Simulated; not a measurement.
BeSe (zinc blende, F-43m) is relaxed with DFT-PBEsol with PAW potentials. What lattice parameters of the conventional cell result?

a = 5.129 Å.

Is it a metal or does it have a gap at this level?

A gap of 2.47 eV, indirect.

Measured, for comparison: gap (eV) 4.00 [temperature not stated; as given in arXiv:1807.05623] against 2.47; a (Å) 5.139 [temperature not stated; as given in Fabio Bernardini, Maria Peressi, Vincenzo Fiorentini, Physical review. B, Condensed matter (2000), arXiv:cond-mat/0007180] against 5.129. The calculation is for a static lattice.

The cell was relaxed with PBEsol under the symmetry of its start. Scalar-relativistic: spin–orbit coupling is off unless named, which matters more the heavier the elements.

Potentials: the later of the program's two PAW sets.
